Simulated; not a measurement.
With the unnamed program at the PBEsol level (PAW), MgS in the rock salt structure (Fm-3m) relaxes to a = 5.182 Å. S has 6 nearest neighbours from 2.59 Å (octahedral); Mg has 6 nearest neighbours from 2.59 Å (octahedral). Its formation energy from the elements is -1.49 eV/atom, with no fitted shifts.

The Kohn–Sham gap is 2.73 eV (indirect). The valence maximum lies at Γ and the conduction minimum at X (3 equivalent valleys). HSE06 on the same cell gives 3.83 eV. Electrons at the band edge weigh 0.29, 0.29, 0.53 mₑ (principal values).

The bulk modulus is 78.1 GPa. The relaxed-ion elastic constants in GPa are C11 = 153, C12 = 40.9, C44 = 54.2. The elastic constants imply a Debye temperature near 574 K. Perturbation theory gives ε∞ = 5.53. Born charges are S -2.31, Mg +2.31 e.

Measured, for comparison: a (Å) 5.188 [static lattice; 0 K; as given in Tamar Goldzak, Xiao Wang, Hong-Zhou Ye et al., The Journal of Chemical Physics (2022), arXiv:2208.04865] against 5.182; B₀ (GPa) 81.0 [static lattice; 0 K; as given in Tamar Goldzak, Xiao Wang, Hong-Zhou Ye et al., The Journal of Chemical Physics (2022), arXiv:2208.04865] against 78.1; ΔH_f (eV/atom) -1.79 [room temperature; 298 K; as given in Yubo Zhang, Daniil A. Kitchaev, Julia Yang et al., npj Computational Materials (2018), doi:10.1038/s41524-018-0065-z] against -1.49. The calculation is for a static lattice.

Symmetry was held in the PBEsol relaxation. The references are the lowest solids computed at this level, not always the standard phases.

Potentials: the later of the program's two PAW sets.
